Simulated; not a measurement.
# AlSiH (triplet): correlated methods under varied settings at angle Al2–Si1–H3 = 125.2°

What do other methods and options give for AlSiH (triplet) at this geometry, and how long do they take?

Computed with an electronic-structure code, Gaussian basis. Level: the settings change from run to run.

11 further runs of the same task are left out: 1 for a mislabelled method, 10 that didn't finish.

## Step 1: The system

The geometry derives from a PBE0/def2-TZVP stationary point (not a proven minimum). One angle is set to the value named; bond lengths are kept.

3 atoms, charge 0, spin multiplicity 3.

Atoms are counted from 1 here; the program's logs count them from 0.

Bond lengths: Si1–Al2 2.390 Å, Si1–H3 1.598 Å. Angles: Al2–Si1–H3 125.2°.

## Step 2: MRCISD+Q(4,5)/STO-3G

The input, in.yaml:

```yaml
crystal:
  periodic: [false, false, false]
  atoms:
    - {symbol: Si, position_ang: [0.000000, 0.603985, 0.959621]}
    - {symbol: Al, position_ang: [0.000000, -0.710942, -1.036636]}
    - {symbol: H, position_ang: [0.000000, 2.201587, 1.010588]}
basis:
  gaussian: {orbitals: STO-3G, point_charges: [{charge: -1.00, position_ang: [3.627, -0.077, -0.105]}]}
magnetization: {spin_polarized: false, initial_magnetization: 2}
correlation: {method: fic_mrcisd_q, electrons: outside_noble_gas, active_space: {window: {electrons: 4, orbitals: 5}}}
```

Command:

```
$ dft run in.yaml --threads 1 --pin off --events-out ev --progress --plain --max-ram 2393MiB
```

The program printed, cut to the lines that bear on the results:

```text
Functional definition: HF
  name "HF"
  cite "Fock, Z. Phys. 61, 126 (1930) doi:10.1007/BF01340294"
  parent pbe
[...]
197 factors; integrals over basis functions are off by at most 4.8e-5 eV
[...]
mean field -14287.13629795 eV, -525.0425747807 hartree, gradient 1.3e-6 eV, S^2 2.000000; 1 other end points of the search recorded, 0 dependent functions left out
reference -14287.13629795 eV, -525.0425747807 hartree; 15, 13 occupied and 4, 6 virtual orbitals, 197 factors
state -14287.85440526 eV, -525.0689647379 hartree
contracted CI cycle   1: correlation 0.00000000 eV, 0.0000000000 hartree, residual 5.71e0 eV
contracted CI cycle   2: correlation -1.07955579 eV, -0.0396729435 hartree, residual 1.24e0 eV
contracted CI cycle   3: correlation -1.13834057 eV, -0.0418332442 hartree, residual 3.48e-1 eV
contracted CI cycle   4: correlation -1.14292407 eV, -0.0420016848 hartree, residual 1.07e-1 eV
contracted CI cycle   5: correlation -1.14336891 eV, -0.0420180326 hartree, residual 3.71e-2 eV
contracted CI cycle   6: correlation -1.14342129 eV, -0.0420199574 hartree, residual 1.34e-2 eV
contracted CI cycle   7: correlation -1.14342831 eV, -0.0420202155 hartree, residual 4.90e-3 eV
contracted CI cycle   8: correlation -1.14342919 eV, -0.0420202478 hartree, residual 1.58e-3 eV
contracted CI cycle   9: correlation -1.14342929 eV, -0.0420202512 hartree, residual 4.76e-4 eV
state -14287.85440526 eV, -525.0689647379 hartree; corrected -14289.05007999 eV, -525.1129049737 hartree
state -14287.72368713 eV, -525.0641609350 hartree
contracted CI cycle   1: correlation 0.00000000 eV, 0.0000000000 hartree, residual 5.38e0 eV
contracted CI cycle   2: correlation -1.15801075 eV, -0.0425561101 hartree, residual 1.55e0 eV
contracted CI cycle   3: correlation -1.26149943 eV, -0.0463592489 hartree, residual 5.20e-1 eV
contracted CI cycle   4: correlation -1.27615035 eV, -0.0468976603 hartree, residual 2.67e-1 eV
contracted CI cycle   5: correlation -1.28059081 eV, -0.0470608441 hartree, residual 1.48e-1 eV
contracted CI cycle   6: correlation -1.28155990 eV, -0.0470964575 hartree, residual 6.07e-2 eV
contracted CI cycle   7: correlation -1.28169051 eV, -0.0471012574 hartree, residual 2.34e-2 eV
contracted CI cycle   8: correlation -1.28171064 eV, -0.0471019973 hartree, residual 8.44e-3 eV
contracted CI cycle   9: correlation -1.28171364 eV, -0.0471021073 hartree, residual 3.77e-3 eV
contracted CI cycle  10: correlation -1.28171423 eV, -0.0471021291 hartree, residual 1.72e-3 eV
contracted CI cycle  11: correlation -1.28171434 eV, -0.0471021332 hartree, residual 6.95e-4 eV
state -14287.72368713 eV, -525.0641609350 hartree; corrected -14289.10602529 eV, -525.1149609254 hartree
state -14287.72368713 eV, -525.0641609350 hartree; corrected -14289.10602529 eV, -525.1149609254 hartree
WARN: the results are in doubt because another end's mean lies 0.131 eV lower, and its corrected mean 0.056 eV higher
Total energy: -14289.10602529 eV, -525.1149609254 hartree
In doubt: another end's mean lies 0.131 eV lower, and its corrected mean 0.056 eV higher
```

It took 0.48 s on 1 thread of Arm Neoverse V1, shared host.

From the report: 100 determinants; active occupations 1.96, 1.00, 1.00, 0.04, 0.00. The program marks this result as in doubt; its last lines say why.

## Step 3: NEVPT2(4,5)/def2-SVP

The input, in.yaml:

```yaml
crystal:
  periodic: [false, false, false]
  atoms:
    - {symbol: Si, position_ang: [0.000000, 0.603985, 0.959621]}
    - {symbol: Al, position_ang: [0.000000, -0.710942, -1.036636]}
    - {symbol: H, position_ang: [0.000000, 2.201587, 1.010588]}
basis:
  gaussian: {orbitals: def2-SVP}
magnetization: {spin_polarized: false, initial_magnetization: 2}
correlation: {method: sc_nevpt2, electrons: outside_noble_gas, active_space: {window: {electrons: 4, orbitals: 5}, states: [{multiplicity: 3, weights: [0.5, 1, 1, 1]}], root: 3}}
accuracy: high
```

Same command.

The program printed, cut to the lines that bear on the results:

```text
Functional definition: HF
  name "HF"
  cite "Fock, Z. Phys. 61, 126 (1930) doi:10.1007/BF01340294"
  parent pbe
[...]
697 factors; integrals over basis functions are off by at most 3.6e-9 eV
[...]
mean field -14453.90435373 eV, -531.1711877914 hartree, gradient 1.4e-8 eV, S^2 2.000000; 5 other end points of the search recorded, 0 dependent functions left out
reference -14453.90435373 eV, -531.1711877914 hartree; 15, 13 occupied and 26, 28 virtual orbitals, 697 factors
state -14454.40976775 eV, -531.1897614139 hartree
state -14452.95736089 eV, -531.1363864462 hartree
state -14452.83420451 eV, -531.1318605328 hartree
state -14452.19846162 eV, -531.1084974127 hartree
state -14454.40976775 eV, -531.1897614139 hartree; corrected -14457.25203908 eV, -531.2942129586 hartree
state -14452.95736089 eV, -531.1363864462 hartree; corrected -14455.71234727 eV, -531.2376303284 hartree
state -14452.83420451 eV, -531.1318605328 hartree; corrected -14455.52503124 eV, -531.2307465911 hartree
state -14452.19846162 eV, -531.1084974127 hartree; corrected -14455.00916783 eV, -531.2117889606 hartree
Total energy: -14455.00916783 eV, -531.2117889606 hartree
```

It took 1.5 s on 1 thread of Arm Neoverse V1, shared host.

From the report: 48 determinants; active occupations (of the averaged states) 1.43, 1.00, 0.98, 0.32, 0.28.

## Step 4: MRCISD+Q(relaxed)(2,3)/6-31G

The input, in.yaml:

```yaml
crystal:
  periodic: [false, false, false]
  atoms:
    - {symbol: Si, position_ang: [0.000000, 0.603985, 0.959621]}
    - {symbol: Al, position_ang: [0.000000, -0.710942, -1.036636]}
    - {symbol: H, position_ang: [0.000000, 2.201587, 1.010588]}
basis:
  gaussian: {orbitals: 6-31G, point_charges: [{charge: -1.00, position_ang: [4.399, -0.249, -0.509]}]}
magnetization: {spin_polarized: false, initial_magnetization: 2}
correlation: {method: fic_mrcisd_q_relaxed, electrons: outside_noble_gas, active_space: {window: {electrons: 2, orbitals: 3}}}
```

Same command.

The program printed, cut to the lines that bear on the results:

```text
Functional definition: HF
  name "HF"
  cite "Fock, Z. Phys. 61, 126 (1930) doi:10.1007/BF01340294"
  parent pbe
[...]
310 factors; integrals over basis functions are off by at most 2.2e-4 eV
[...]
mean field -14457.39520272 eV, -531.2994741257 hartree, gradient 2.4e-6 eV, S^2 2.000000; 0 other end points of the search recorded, 0 dependent functions left out
reference -14457.39520272 eV, -531.2994741257 hartree; 15, 13 occupied and 13, 15 virtual orbitals, 310 factors
state -14457.39520272 eV, -531.2994741257 hartree
contracted CI cycle   1: correlation 0.00000000 eV, 0.0000000000 hartree, residual 7.98e0 eV
contracted CI cycle   2: correlation -2.09282518 eV, -0.0769099070 hartree, residual 1.64e0 eV
contracted CI cycle   3: correlation -2.22302012 eV, -0.0816944825 hartree, residual 7.02e-1 eV
contracted CI cycle   4: correlation -2.24878785 eV, -0.0826414291 hartree, residual 2.97e-1 eV
contracted CI cycle   5: correlation -2.25460137 eV, -0.0828550722 hartree, residual 1.63e-1 eV
contracted CI cycle   6: correlation -2.25630392 eV, -0.0829176396 hartree, residual 7.80e-2 eV
contracted CI cycle   7: correlation -2.25662832 eV, -0.0829295613 hartree, residual 2.89e-2 eV
contracted CI cycle   8: correlation -2.25667111 eV, -0.0829311338 hartree, residual 1.15e-2 eV
contracted CI cycle   9: correlation -2.25667748 eV, -0.0829313678 hartree, residual 4.57e-3 eV
contracted CI cycle  10: correlation -2.25667830 eV, -0.0829313979 hartree, residual 1.69e-3 eV
contracted CI cycle  11: correlation -2.25667843 eV, -0.0829314027 hartree, residual 6.74e-4 eV
contracted CI cycle  12: correlation -2.25667845 eV, -0.0829314035 hartree, residual 2.72e-4 eV
state -14457.39520272 eV, -531.2994741257 hartree; corrected -14459.93051729 eV, -531.3926452175 hartree
WARN: 1 active orbitals are nearly empty or full. The corrections depend on them more than the energy does, and are more stable in an active space without them
Total energy: -14459.93051729 eV, -531.3926452175 hartree
```

Run time: 0.51 s. Hardware: 1 thread of Arm Neoverse V1, shared host.

From the report: 9 determinants; active occupations 1.00, 1.00, 0.00. 

## Step 5: BCCD on UHF/6-31G

The input, in.yaml:

```yaml
crystal:
  periodic: [false, false, false]
  atoms:
    - {symbol: Si, position_ang: [0.000000, 0.603985, 0.959621]}
    - {symbol: Al, position_ang: [0.000000, -0.710942, -1.036636]}
    - {symbol: H, position_ang: [0.000000, 2.201587, 1.010588]}
basis:
  gaussian: {orbitals: 6-31G}
magnetization: {spin_polarized: true, initial_magnetization: 2}
correlation: {method: bccd, electrons: outside_noble_gas, diis_vectors: 2}
```

Launched as before.

The program printed, cut to the lines that bear on the results:

```text
Functional definition: HF
  name "HF"
  cite "Fock, Z. Phys. 61, 126 (1930) doi:10.1007/BF01340294"
  parent pbe
[...]
310 factors; integrals over basis functions are off by at most 2.2e-4 eV
[...]
mean field -14457.34870388 eV, -531.2977653248 hartree, gradient 2.1e-6 eV, S^2 2.218084; 7 other end points of the search recorded, 0 dependent functions left out
determinant -14457.34870388 eV, -531.2977653248 hartree, with singles and doubles -14459.62388550 eV, -531.3813767071 hartree
determinant -14455.49843949 eV, -531.2297693625 hartree, with singles and doubles -14457.95225674 eV, -531.3199454831 hartree
determinant -14455.43855922 eV, -531.2275688033 hartree, with singles and doubles -14457.68096549 eV, -531.3099757135 hartree
determinant -14455.33940147 eV, -531.2239248229 hartree, with singles and doubles -14457.48911931 eV, -531.3029254965 hartree
determinant -14455.11133828 eV, -531.2155436554 hartree, with singles and doubles -14457.30917954 eV, -531.2963128320 hartree
determinant -14455.04277007 eV, -531.2130238203 hartree, with singles and doubles -14456.99701530 eV, -531.2848410079 hartree
10 core orbitals not correlated: weight in the atoms' cores, before any rotation towards them, 1.000 or more for the frozen orbitals, at most 0.000 for the correlated occupied ones
reference -14457.34870388 eV, -531.2977653248 hartree; 5, 3 occupied and 13, 15 virtual orbitals, 310 factors
second order -1.47170626 eV of doubles, -0.00000000 eV of singles
cycle   1  -2.28842506 eV  change   -1.3e-2 eV  update   2.0e-2
[...]
cycle  23  -2.26961668 eV  change   -1.5e-7 eV  update   3.8e-6
Total energy: -14459.61832056 eV, -531.3811721993 hartree
```

Run time: 1 s. Hardware: 1 thread of Arm Neoverse V1, shared host.

From the report: ⟨S²⟩ of the determinant 2.218 (pure triplet: 2.00); correlation -2.2696 eV; largest double amplitude 0.09.

[end of part 1 of 2]
